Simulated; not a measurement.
## Data sheet: YN (DFT)

YN:
Space group Fm-3m (No. 225); a = 4.896 Å, b = 4.896 Å, c = 4.896 Å, α = 90.00°, β = 90.00°, γ = 90.00°

```csv
atom,site,symmetry,x,y,z
Y,4a,m-3m,0.0000,0.0000,0.0000
N,4b,m-3m,0.5000,0.5000,0.5000
```
(The calculation used a cell of 2 atoms; values per cell refer to that cell.)

Space group Fm-3m (No. 225), rock salt; conventional cell a = b = c = 4.896 Å, α = β = γ = 90.00°.

Method: plane-wave PAW r²SCAN. Geometry: relaxed at this level of theory. Other levels are named where they apply.

### Cell and energy

```json
{
 "volume_per_atom": "14.67 Å³",
 "density": "5.82 g/cm³",
 "Formation energy from the elements (no fitted shifts)": "-1.97 eV/atom"
}
```

### Electronic structure

```json
{
 "band_gap": "0.58 eV (indirect)",
 "valence_band_maximum": "at Γ",
 "conduction_band_minimum": "at X (3 equivalent valleys)",
 "smallest_direct_gap_on_the_standard_path": "0.98 eV",
 "electron_effective_mass": "0.15, 0.15, 1.3 mₑ (principal values)",
 "Electron effective mass with spin–orbit coupling": "0.15, 0.15, 1.3 mₑ (principal values)",
 "Hole effective mass, band 1 of 3 at the edge": "1.1 along [100], 1.1 along [110], 0.49 along [111] (mₑ)",
 "Hole effective mass, band 2 of 3 at the edge": "1.1 along [100], 0.39 along [110], 0.49 along [111] (mₑ)",
 "Hole effective mass, band 3 of 3 at the edge": "0.17 along [100], 0.23 along [110], 0.27 along [111] (mₑ)",
 "Hole effective mass with spin–orbit coupling, band 1 of 2 at the edge": "1.1 along [100], 0.61 along [110], 0.49 along [111] (mₑ)",
 "Hole effective mass with spin–orbit coupling, band 2 of 2 at the edge": "0.24 along [100], 0.28 along [110], 0.31 along [111] (mₑ)",
 "HSE06 gap on the r²SCAN cell": "1.09 eV",
 "Gap with spin–orbit coupling": "0.56 eV"
}
```

### Mechanics

```json
{
 "Bulk modulus (Birch–Murnaghan fit)": "169 GPa",
 "Pressure derivative B′": "4.2"
}
```

### Charges

```json
{
 "bader_charges": "Y +1.97, N -1.97 e"
}
```

Measured values beside these (the calculation is for a static lattice, so differences also hold thermal and zero-point effects unless the basis says static lattice):

| quantity | measured | r²SCAN | basis and source |
|---|---|---|---|
| a (Å) | 4.877 | 4.896 | temperature not stated; as given in G. Soto, M.G. Moreno-Armenta, A. Reyes-Serrato, Computational Materials Science (2007), arXiv:cond-mat/0703568 |
| ΔH_f (eV/atom) | -1.55 | -1.97 | room temperature; 298 K; as given in Rico Friedrich, Stefano Curtarolo, The Journal of Chemical Physics (2024), arXiv:2310.18187 |

Symmetry was held in the r²SCAN relaxation. The run is not spin-polarised. The references are the lowest solids computed at this level, not always the standard phases (solids in place of the gases). Scalar-relativistic: spin–orbit coupling is off unless named, which matters more the heavier the elements.

Potentials: the earlier of the program's two PAW sets. The files were generated under PBE; for other functionals the program regenerates the frozen cores, and for LDA and PBEsol the local potential too.
